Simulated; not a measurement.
According to plane-wave PAW r²SCAN, Au in the fcc (Cu type) structure (Fm-3m) relaxes to a = 4.124 Å. Au has 12 nearest neighbours from 2.92 Å (cuboctahedral).

Electronic character: metallic (no gap).

Measured, for comparison: a (Å) 4.062 [static lattice; 0 K; as given in Daniel Mejia-Rodriguez, S. B. Trickey, Physical review. B. (2018), arXiv:1807.09216] against 4.124. The calculation is for a static lattice.

The cell was relaxed with r²SCAN under the symmetry of its start. Scalar-relativistic: spin–orbit coupling is off unless named, which matters more the heavier the elements.

Potentials: the earlier of the program's two PAW sets. The files were generated under PBE; for other functionals the program regenerates the frozen cores, and for LDA and PBEsol the local potential too.
